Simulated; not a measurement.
**AlF₂ (quartet): PBE, r2SCAN, PBE0, B3LYP, BHLYP over vertical spin and charge gaps and displaced geometries, cc-pVDZ**

How well do these functionals follow the top wave-function level for AlF₂ (quartet) over vertical spin and charge gaps and displaced geometries?

Method: cc-pVDZ, all electrons in the functionals; program: unnamed code, Gaussian basis.

To be run: PBE, r2SCAN, PBE0, B3LYP, BHLYP, at charge 0, quartet; charge 0, doublet; charge 0, sextet; charge 1, triplet; charge 1, quintet; displaced geometry v1; displaced geometry v2 (not every functional at every point).

43 further runs of the same task are left out: 16 for a known fault of the program, 17 that didn't finish, 10 set aside as unsound or not needed.

## (1) The geometry

The geometry is a PBE0/def2-TZVP stationary point (not a proven minimum).

3 atoms, charge 0, spin multiplicity 4.

Atoms are counted from 1 here; the program's logs count them from 0.

Bond lengths: Al1–F2 1.811 Å, Al1–F3 1.811 Å. Angles: F2–Al1–F3 65.9°.

Geometry (Å):

```xyz
3

Al    0.00000   -0.88893   -0.00047
F     0.00000    0.63175   -0.98485
F     0.00000    0.63070    0.98552
```

No dispersion term is added. B3LYP takes the VWN-RPA correlation.

The geometry shown and the zero of energy belong to the point charge 0, quartet. The yardstick, UCCSD(T), and other wave-function levels (R restricted, U unrestricted, valence and pair active spaces) come from earlier runs.

## (2) PBE, charge 0, quartet

File in.yaml:

```yaml
crystal:
  periodic: [false, false, false]
  atoms:
    - {symbol: Al, position_ang: [0.000000, -0.888930, -0.000475]}
    - {symbol: F, position_ang: [0.000000, 0.631755, -0.984846]}
    - {symbol: F, position_ang: [0.000000, 0.630704, 0.985520]}
basis:
  gaussian: {orbitals: cc-pVDZ}
magnetization: {spin_polarized: true, initial_magnetization: 3}
hamiltonian: {xc: {name: PBE}}
output: {orbitals: {seedname: orbitals}}
```

Run with:

```
> dft run in.yaml --threads 1 --pin off --events-out ev --progress --plain --max-ram 2393MiB
```

The log of the run, shortened:

```text
Functional definition: PBE
  name "PBE"
  cite "Perdew, Burke & Ernzerhof, Phys. Rev. Lett. 77, 3865 (1996) doi:10.1103/PhysRevLett.77.3865"
  parent pbe
[...]
525 factors; their error is unknown
[...]
mean field -12018.13955780 eV, -441.6584825616 hartree, gradient 9.7e-6 eV, S^2 3.751903; 3 other end points of the search recorded, 0 dependent functions left out
reference -12018.13959377 eV, -441.6584838834 hartree; 17, 14 occupied and 29, 32 virtual orbitals, 525 factors
Total energy: -12018.13959377 eV, -441.6584838834 hartree
```

Wall time 2.1 s (1 thread of Arm Neoverse V2, shared host).

From the report: ⟨S²⟩ of the determinant 3.752 (pure quartet: 3.75).

## (3) PBE, charge 0, doublet

Edit in.yaml of step 2 so:

```diff
@@ -8,3 +8,3 @@
   gaussian: {orbitals: cc-pVDZ}
-magnetization: {spin_polarized: true, initial_magnetization: 3}
+magnetization: {spin_polarized: true, initial_magnetization: 1}
 hamiltonian: {xc: {name: PBE}}
```

The command is unchanged.

The log of the run, shortened:

```text
Functional definition: PBE
  name "PBE"
  cite "Perdew, Burke & Ernzerhof, Phys. Rev. Lett. 77, 3865 (1996) doi:10.1103/PhysRevLett.77.3865"
  parent pbe
[...]
525 factors; their error is unknown
[...]
mean field -12021.98846548 eV, -441.7999273101 hartree, gradient 3.9e-6 eV, S^2 0.752438; 12 other end points of the search recorded, 0 dependent functions left out
reference -12021.98849962 eV, -441.7999285645 hartree; 16, 15 occupied and 30, 31 virtual orbitals, 525 factors
Total energy: -12021.98849962 eV, -441.7999285645 hartree
```

Wall time 7.5 s (1 thread of Arm Neoverse V2, shared host).

From the report: ⟨S²⟩ of the determinant 0.752 (pure doublet: 0.75).

From charge 0, quartet: -3.849 eV.

## (4) PBE, charge 0, sextet

Edit in.yaml of step 3 so:

```diff
@@ -8,3 +8,3 @@
   gaussian: {orbitals: cc-pVDZ}
-magnetization: {spin_polarized: true, initial_magnetization: 1}
+magnetization: {spin_polarized: true, initial_magnetization: 5}
 hamiltonian: {xc: {name: PBE}}
```

Same command.

The log of the run, shortened:

```text
Functional definition: PBE
  name "PBE"
  cite "Perdew, Burke & Ernzerhof, Phys. Rev. Lett. 77, 3865 (1996) doi:10.1103/PhysRevLett.77.3865"
  parent pbe
[...]
525 factors; their error is unknown
[...]
mean field -12008.72169025 eV, -441.3123823129 hartree, gradient 2.9e-5 eV, S^2 8.753033; 7 other end points of the search recorded, 0 dependent functions left out
reference -12008.72172639 eV, -441.3123836408 hartree; 18, 13 occupied and 28, 33 virtual orbitals, 525 factors
Total energy: -12008.72172639 eV, -441.3123836408 hartree
```

It took 4.8 s on 1 thread of Arm Neoverse V2, shared host.

From the report: ⟨S²⟩ of the determinant 8.753 (pure sextet: 8.75).

From charge 0, quartet: +9.418 eV.

## (5) PBE, charge 1, triplet

Edit in.yaml of step 4 so:

```diff
@@ -8,3 +8,4 @@
   gaussian: {orbitals: cc-pVDZ}
-magnetization: {spin_polarized: true, initial_magnetization: 5}
+total_charge: 1
+magnetization: {spin_polarized: true, initial_magnetization: 2}
 hamiltonian: {xc: {name: PBE}}
```

Same command.

The log of the run, shortened:

```text
Functional definition: PBE
  name "PBE"
  cite "Perdew, Burke & Ernzerhof, Phys. Rev. Lett. 77, 3865 (1996) doi:10.1103/PhysRevLett.77.3865"
  parent pbe
[...]
525 factors; their error is unknown
[...]
mean field -12011.91348970 eV, -441.4296787791 hartree, gradient 5.4e-6 eV, S^2 2.002182; 0 other end points of the search recorded, 0 dependent functions left out
reference -12011.91352458 eV, -441.4296800609 hartree; 16, 14 occupied and 30, 32 virtual orbitals, 525 factors
Total energy: -12011.91352458 eV, -441.4296800609 hartree
```

Run time: 0.99 s. Hardware: 1 thread of Arm Neoverse V2, shared host.

From the report: ⟨S²⟩ of the determinant 2.002 (pure triplet: 2.00).

From charge 0, quartet: +6.226 eV.

## (6) PBE, charge 1, quintet

Edit in.yaml of step 5 so:

```diff
@@ -9,3 +9,3 @@
 total_charge: 1
-magnetization: {spin_polarized: true, initial_magnetization: 2}
+magnetization: {spin_polarized: true, initial_magnetization: 4}
 hamiltonian: {xc: {name: PBE}}
```

Same command.

The log of the run, shortened:

```text
Functional definition: PBE
  name "PBE"
  cite "Perdew, Burke & Ernzerhof, Phys. Rev. Lett. 77, 3865 (1996) doi:10.1103/PhysRevLett.77.3865"
  parent pbe
[...]
525 factors; their error is unknown
[...]
mean field -12003.50680124 eV, -441.1207386764 hartree, gradient 4.2e-5 eV, S^2 6.003181; 11 other end points of the search recorded, 0 dependent functions left out
reference -12003.50683962 eV, -441.1207400870 hartree; 17, 13 occupied and 29, 33 virtual orbitals, 525 factors
Total energy: -12003.50683962 eV, -441.1207400870 hartree
```

Wall time 7 s (1 thread of Arm Neoverse V2, shared host).

From the report: ⟨S²⟩ of the determinant 6.003 (pure quintet: 6.00).

From charge 0, quartet: +14.633 eV.

## (7) PBE, displaced geometry v1

File in.yaml:

```yaml
crystal:
  periodic: [false, false, false]
  atoms:
    - {symbol: Al, position_ang: [-0.013537, -0.896832, 0.018422]}
    - {symbol: F, position_ang: [-0.014370, 0.607804, -0.976958]}
    - {symbol: F, position_ang: [0.033594, 0.665877, 0.950795]}
basis:
  gaussian: {orbitals: cc-pVDZ}
magnetization: {spin_polarized: true, initial_magnetization: 3}
hamiltonian: {xc: {name: PBE}}
output: {orbitals: {seedname: orbitals}}
```

Launched as before.

The log of the run, shortened:

```text
Functional definition: PBE
  name "PBE"
  cite "Perdew, Burke & Ernzerhof, Phys. Rev. Lett. 77, 3865 (1996) doi:10.1103/PhysRevLett.77.3865"
  parent pbe
[...]
525 factors; their error is unknown
[...]
mean field -12018.11508203 eV, -441.6575830938 hartree, gradient 2.9e-5 eV, S^2 3.751872; 3 other end points of the search recorded, 0 dependent functions left out
reference -12018.11511820 eV, -441.6575844227 hartree; 17, 14 occupied and 29, 32 virtual orbitals, 525 factors
Total energy: -12018.11511820 eV, -441.6575844227 hartree
```

Wall time 2.1 s (1 thread of Arm Neoverse V2, shared host).

From the report: ⟨S²⟩ of the determinant 3.752 (pure quartet: 3.75).

From charge 0, quartet: +0.024 eV.

## (8) PBE, displaced geometry v2

File in.yaml:

```yaml
crystal:
  periodic: [false, false, false]
  atoms:
    - {symbol: Al, position_ang: [0.074010, -0.884347, -0.004947]}
    - {symbol: F, position_ang: [-0.090864, 0.644805, -0.977580]}
    - {symbol: F, position_ang: [-0.014244, 0.611144, 0.984606]}
basis:
  gaussian: {orbitals: cc-pVDZ}
magnetization: {spin_polarized: true, initial_magnetization: 3}
hamiltonian: {xc: {name: PBE}}
output: {orbitals: {seedname: orbitals}}
```

Same command.

The log of the run, shortened:

```text
Functional definition: PBE
  name "PBE"
  cite "Perdew, Burke & Ernzerhof, Phys. Rev. Lett. 77, 3865 (1996) doi:10.1103/PhysRevLett.77.3865"
  parent pbe
[...]
525 factors; their error is unknown
[...]
mean field -12018.12724425 eV, -441.6580300468 hartree, gradient 4.4e-5 eV, S^2 3.751894; 3 other end points of the search recorded, 0 dependent functions left out
reference -12018.12728020 eV, -441.6580313682 hartree; 17, 14 occupied and 29, 32 virtual orbitals, 525 factors
Total energy: -12018.12728020 eV, -441.6580313682 hartree
```

It took 2.1 s on 1 thread of Arm Neoverse V2, shared host.

From the report: ⟨S²⟩ of the determinant 3.752 (pure quartet: 3.75).

From charge 0, quartet: +0.012 eV.

## (9) r2SCAN, charge 0, quartet

File in.yaml:

```yaml
crystal:
  periodic: [false, false, false]
  atoms:
    - {symbol: Al, position_ang: [0.000000, -0.888930, -0.000475]}
    - {symbol: F, position_ang: [0.000000, 0.631755, -0.984846]}
    - {symbol: F, position_ang: [0.000000, 0.630704, 0.985520]}
basis:
  gaussian: {orbitals: cc-pVDZ}
magnetization: {spin_polarized: true, initial_magnetization: 3}
hamiltonian: {xc: {name: r2SCAN}}
output: {forces: true}
```

The command is unchanged.

The log of the run:

```text
Functional definition: r2SCAN
  name "r2SCAN"
  cite "Furness, Kaplan, Ning, Perdew & Sun, J. Phys. Chem. Lett. 11, 8208 (2020) doi:10.1021/acs.jpclett.0c02405"
  cite "Furness, Kaplan, Ning, Perdew & Sun, J. Phys. Chem. Lett. 11, 9248 (2020) doi:10.1021/acs.jpclett.0c03077"
  parent r2scan
  parameter k0 = 0.174
  parameter k1 = 0.065
  parameter a1 = 4.9479
  exchange = r2scan_x(k0 = k0, k1 = k1, a1 = a1)
  correlation = r2scan_c
525 factors; their error is unknown
mean field evaluation 1: about -12023.3464 eV, gradient 1.5e1 eV
mean field evaluation 2: about -12022.7427 eV, gradient 2.0e1 eV
mean field evaluation 4: about -12024.1194 eV, gradient 8.8e-2 eV
mean field evaluation 8: about -12024.0894 eV, gradient 4.7e-3 eV
mean field evaluation 16: about -12023.1211 eV, gradient 2.0e0 eV
mean field evaluation 32: about -12023.1421 eV, gradient 8.5e0 eV
mean field -12024.08937600 eV, -441.8771343475 hartree, gradient 2.0e-5 eV, S^2 3.754718; 7 other end points of the search recorded, 0 dependent functions left out
the calculation of the forces begins
reference -12024.08939103 eV, -441.8771349000 hartree; 17, 14 occupied and 29, 32 virtual orbitals, 525 factors
Total energy: -12024.08939103 eV, -441.8771349000 hartree
Atom 0 at     0.000000    -0.888930    -0.000475 Å, force     0.000000    -1.232954    -0.000658 eV/Å
Atom 1 at     0.000000     0.631755    -0.984846 Å, force    -0.000000     0.616819    -0.640288 eV/Å
Atom 2 at     0.000000     0.630704     0.985520 Å, force    -0.000000     0.616135     0.640947 eV/Å
Dipole moment:    -0.000000    -0.261472    -0.000140 e Å
```

Wall time 6.5 s (1 thread of Arm Neoverse V2, shared host).

From the report: ⟨S²⟩ of the determinant 3.755 (pure quartet: 3.75).

## (10) r2SCAN, charge 0, doublet

Edit in.yaml of step 9 so:

```diff
@@ -8,3 +8,3 @@
   gaussian: {orbitals: cc-pVDZ}
-magnetization: {spin_polarized: true, initial_magnetization: 3}
+magnetization: {spin_polarized: true, initial_magnetization: 1}
 hamiltonian: {xc: {name: r2SCAN}}
```

The command is unchanged.

The log of the run:

```text
Functional definition: r2SCAN
  name "r2SCAN"
  cite "Furness, Kaplan, Ning, Perdew & Sun, J. Phys. Chem. Lett. 11, 8208 (2020) doi:10.1021/acs.jpclett.0c02405"
  cite "Furness, Kaplan, Ning, Perdew & Sun, J. Phys. Chem. Lett. 11, 9248 (2020) doi:10.1021/acs.jpclett.0c03077"
  parent r2scan
  parameter k0 = 0.174
  parameter k1 = 0.065
  parameter a1 = 4.9479
  exchange = r2scan_x(k0 = k0, k1 = k1, a1 = a1)
  correlation = r2scan_c
525 factors; their error is unknown
mean field evaluation 1: about -12021.8187 eV, gradient 4.0e1 eV
mean field evaluation 2: about -11881.7741 eV, gradient 1.7e2 eV
mean field evaluation 4: about -12022.7627 eV, gradient 2.8e1 eV
mean field evaluation 8: about -12027.9001 eV, gradient 2.7e-2 eV
mean field evaluation 16: about -12027.8715 eV, gradient 5.1e-5 eV
mean field evaluation 32: about -12026.8122 eV, gradient 2.2e0 eV
mean field -12027.87145486 eV, -442.0161231820 hartree, gradient 4.6e-6 eV, S^2 0.753132; 4 other end points of the search recorded, 0 dependent functions left out
the calculation of the forces begins
reference -12027.87146982 eV, -442.0161237316 hartree; 16, 15 occupied and 30, 31 virtual orbitals, 525 factors
Total energy: -12027.87146982 eV, -442.0161237316 hartree
Atom 0 at     0.000000    -0.888930    -0.000475 Å, force     0.000000     5.445268     0.002906 eV/Å
Atom 1 at     0.000000     0.631755    -0.984846 Å, force     0.000000    -2.720432    -4.126710 eV/Å
Atom 2 at     0.000000     0.630704     0.985520 Å, force    -0.000000    -2.724836     4.123803 eV/Å
Dipole moment:    -0.000000    -1.102663    -0.000589 e Å
```

Run time: 6.5 s. Hardware: 1 thread of Arm Neoverse V2, shared host.

From the report: ⟨S²⟩ of the determinant 0.753 (pure doublet: 0.75).

From charge 0, quartet: -3.782 eV.

## (11) r2SCAN, charge 0, sextet

Edit in.yaml of step 10 so:

```diff
@@ -8,3 +8,3 @@
   gaussian: {orbitals: cc-pVDZ}
-magnetization: {spin_polarized: true, initial_magnetization: 1}
+magnetization: {spin_polarized: true, initial_magnetization: 5}
 hamiltonian: {xc: {name: r2SCAN}}
```

Same command.

The log of the run:

```text
Functional definition: r2SCAN
  name "r2SCAN"
  cite "Furness, Kaplan, Ning, Perdew & Sun, J. Phys. Chem. Lett. 11, 8208 (2020) doi:10.1021/acs.jpclett.0c02405"
  cite "Furness, Kaplan, Ning, Perdew & Sun, J. Phys. Chem. Lett. 11, 9248 (2020) doi:10.1021/acs.jpclett.0c03077"
  parent r2scan
  parameter k0 = 0.174
  parameter k1 = 0.065
  parameter a1 = 4.9479
  exchange = r2scan_x(k0 = k0, k1 = k1, a1 = a1)
  correlation = r2scan_c
525 factors; their error is unknown
mean field evaluation 1: about -12013.6053 eV, gradient 1.1e1 eV
mean field evaluation 2: about -12014.0071 eV, gradient 1.1e1 eV
mean field evaluation 4: about -12014.4283 eV, gradient 2.3e-1 eV
mean field evaluation 8: about -12014.4313 eV, gradient 3.8e-2 eV
mean field evaluation 16: about -12014.3979 eV, gradient 6.4e-4 eV
mean field evaluation 32: about -12014.4661 eV, gradient 8.5e-8 eV
mean field evaluation 64: about -12014.4346 eV, gradient 4.8e-1 eV
mean field evaluation 96: about -12014.4562 eV, gradient 4.9e-3 eV
mean field evaluation 128: about -12014.2463 eV, gradient 6.9e0 eV
mean field evaluation 160: about -12010.9467 eV, gradient 2.7e1 eV
mean field -12014.46605459 eV, -441.5234838086 hartree, gradient 4.3e-8 eV, S^2 8.756043; 15 other end points of the search recorded, 0 dependent functions left out
the calculation of the forces begins
reference -12014.46607058 eV, -441.5234843962 hartree; 18, 13 occupied and 28, 33 virtual orbitals, 525 factors
WARN: the results are in doubt because the forces break the atoms' symmetry
Total energy: -12014.46607058 eV, -441.5234843962 hartree
Atom 0 at     0.000000    -0.888930    -0.000475 Å, force     0.000000    -8.277042     0.538276 eV/Å
Atom 1 at     0.000000     0.631755    -0.984846 Å, force    -0.000000     4.558010    -1.758654 eV/Å
Atom 2 at     0.000000     0.630704     0.985520 Å, force    -0.000000     3.719031     1.220378 eV/Å
Dipole moment:    -0.000000     0.824706    -0.050010 e Å
In doubt: the forces break the atoms' symmetry
```

Wall time 46 s (1 thread of Arm Neoverse V2, shared host).

From the report: ⟨S²⟩ of the determinant 8.756 (pure sextet: 8.75). The program marks this result as in doubt; its last lines say why.

From charge 0, quartet: +9.623 eV.

## (12) r2SCAN, charge 1, triplet

Edit in.yaml of step 11 so:

```diff
@@ -8,3 +8,4 @@
   gaussian: {orbitals: cc-pVDZ}
-magnetization: {spin_polarized: true, initial_magnetization: 5}
+total_charge: 1
+magnetization: {spin_polarized: true, initial_magnetization: 2}
 hamiltonian: {xc: {name: r2SCAN}}
```

Same command.

The log of the run:

```text
Functional definition: r2SCAN
  name "r2SCAN"
  cite "Furness, Kaplan, Ning, Perdew & Sun, J. Phys. Chem. Lett. 11, 8208 (2020) doi:10.1021/acs.jpclett.0c02405"
  cite "Furness, Kaplan, Ning, Perdew & Sun, J. Phys. Chem. Lett. 11, 9248 (2020) doi:10.1021/acs.jpclett.0c03077"
  parent r2scan
  parameter k0 = 0.174
  parameter k1 = 0.065
  parameter a1 = 4.9479
  exchange = r2scan_x(k0 = k0, k1 = k1, a1 = a1)
  correlation = r2scan_c
525 factors; their error is unknown
mean field evaluation 1: about -12008.1094 eV, gradient 5.3e1 eV
mean field evaluation 2: about -11935.4731 eV, gradient 1.4e2 eV
mean field evaluation 4: about -12017.7383 eV, gradient 1.7e0 eV
mean field evaluation 8: about -12017.7242 eV, gradient 1.9e-2 eV
mean field evaluation 16: about -12017.7242 eV, gradient 1.3e-5 eV
mean field -12017.72417054 eV, -441.6432173614 hartree, gradient 1.3e-5 eV, S^2 2.005201; 0 other end points of the search recorded, 0 dependent functions left out
the calculation of the forces begins
reference -12017.72418452 eV, -441.6432178752 hartree; 16, 14 occupied and 30, 32 virtual orbitals, 525 factors
Total energy: -12017.72418452 eV, -441.6432178752 hartree
Atom 0 at     0.000000    -0.888930    -0.000475 Å, force     0.000000     0.465270     0.000248 eV/Å
Atom 1 at     0.000000     0.631755    -0.984846 Å, force    -0.000000    -0.232431    -0.381914 eV/Å
Atom 2 at     0.000000     0.630704     0.985520 Å, force     0.000000    -0.232839     0.381665 eV/Å
Dipole moment:    -0.000000    -1.146763    -0.000612 e Å
```

It took 2.9 s on 1 thread of Arm Neoverse V2, shared host.

From the report: ⟨S²⟩ of the determinant 2.005 (pure triplet: 2.00).

From charge 0, quartet: +6.365 eV.

## (13) r2SCAN, charge 1, quintet

Edit in.yaml of step 12 so:

```diff
@@ -9,4 +9,3 @@
 total_charge: 1
-magnetization: {spin_polarized: true, initial_magnetization: 2}
+magnetization: {spin_polarized: true, initial_magnetization: 4}
 hamiltonian: {xc: {name: r2SCAN}}
-output: {forces: true}
```

Launched as before.

The log of the run, shortened:

```text
Functional definition: r2SCAN
  name "r2SCAN"
  cite "Furness, Kaplan, Ning, Perdew & Sun, J. Phys. Chem. Lett. 11, 8208 (2020) doi:10.1021/acs.jpclett.0c02405"
  cite "Furness, Kaplan, Ning, Perdew & Sun, J. Phys. Chem. Lett. 11, 9248 (2020) doi:10.1021/acs.jpclett.0c03077"
  parent r2scan
[...]
525 factors; their error is unknown
[...]
mean field -12009.18035399 eV, -441.3292378945 hartree, gradient 2.3e-6 eV, S^2 6.006174; 14 other end points of the search recorded, 0 dependent functions left out
reference -12009.18037001 eV, -441.3292384829 hartree; 17, 13 occupied and 29, 33 virtual orbitals, 525 factors
Total energy: -12009.18037001 eV, -441.3292384829 hartree
```

It took 40 s on 1 thread of Arm Neoverse V2, shared host.

From the report: ⟨S²⟩ of the determinant 6.006 (pure quintet: 6.00).

From charge 0, quartet: +14.909 eV.

## (14) r2SCAN, displaced geometry v1

File in.yaml:

```yaml
crystal:
  periodic: [false, false, false]
  atoms:
    - {symbol: Al, position_ang: [-0.013537, -0.896832, 0.018422]}
    - {symbol: F, position_ang: [-0.014370, 0.607804, -0.976958]}
    - {symbol: F, position_ang: [0.033594, 0.665877, 0.950795]}
basis:
  gaussian: {orbitals: cc-pVDZ}
magnetization: {spin_polarized: true, initial_magnetization: 3}
hamiltonian: {xc: {name: r2SCAN}}
output: {forces: true}
```

Same command.

The log of the run:

```text
Functional definition: r2SCAN
  name "r2SCAN"
  cite "Furness, Kaplan, Ning, Perdew & Sun, J. Phys. Chem. Lett. 11, 8208 (2020) doi:10.1021/acs.jpclett.0c02405"
  cite "Furness, Kaplan, Ning, Perdew & Sun, J. Phys. Chem. Lett. 11, 9248 (2020) doi:10.1021/acs.jpclett.0c03077"
  parent r2scan
  parameter k0 = 0.174
  parameter k1 = 0.065
  parameter a1 = 4.9479
  exchange = r2scan_x(k0 = k0, k1 = k1, a1 = a1)
  correlation = r2scan_c
525 factors; their error is unknown
mean field evaluation 1: about -12023.3102 eV, gradient 1.5e1 eV
mean field evaluation 2: about -12022.6675 eV, gradient 2.1e1 eV
mean field evaluation 4: about -12024.0348 eV, gradient 4.4e0 eV
mean field evaluation 8: about -12024.0734 eV, gradient 2.0e-2 eV
mean field evaluation 16: about -12023.1372 eV, gradient 2.0e0 eV
mean field evaluation 32: about -12024.0734 eV, gradient 6.0e-5 eV
mean field -12024.07337208 eV, -441.8765462142 hartree, gradient 6.0e-5 eV, S^2 3.754624; 5 other end points of the search recorded, 0 dependent functions left out
the calculation of the forces begins
reference -12024.07338717 eV, -441.8765467688 hartree; 17, 14 occupied and 29, 32 virtual orbitals, 525 factors
Total energy: -12024.07338717 eV, -441.8765467688 hartree
Atom 0 at    -0.013537    -0.896832     0.018422 Å, force    -0.015399    -1.199705     0.135612 eV/Å
Atom 1 at    -0.014370     0.607804    -0.976958 Å, force    -0.014401     0.659712    -1.011410 eV/Å
Atom 2 at     0.033594     0.665877     0.950795 Å, force     0.029800     0.539993     0.875798 eV/Å
Dipole moment:    -0.004045    -0.271737     0.007901 e Å
```

Run time: 6.5 s. Hardware: 1 thread of Arm Neoverse V2, shared host.

From the report: ⟨S²⟩ of the determinant 3.755 (pure quartet: 3.75).

From charge 0, quartet: +0.016 eV.

(Continued in part 2 of 3.)
